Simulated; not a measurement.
**Question.** CdF2 (fluorite, Fm-3m) is relaxed with PBEsol in a plane-wave PAW code. What lattice parameters of the conventional cell result?

**Answer.** a = 5.384 Å.

**Question.** Is it a metal or does it have a gap at this level?

**Answer.** A gap of 2.94 eV, indirect.

Measured, for comparison: gap (eV) 7.80 [indirect W–Γ; temperature not stated; as given in Giancarlo Cappellini, Jürgen Furthmüller, Emiliano Cadelano et al., Physical Review B (2013), arXiv:1302.2571] against 2.94. The calculation is for a static lattice.

The cell was relaxed with PBEsol under the symmetry of its start. Scalar-relativistic: spin–orbit coupling is off unless named, which matters more the heavier the elements.

Potentials: the later of the program's two PAW sets.
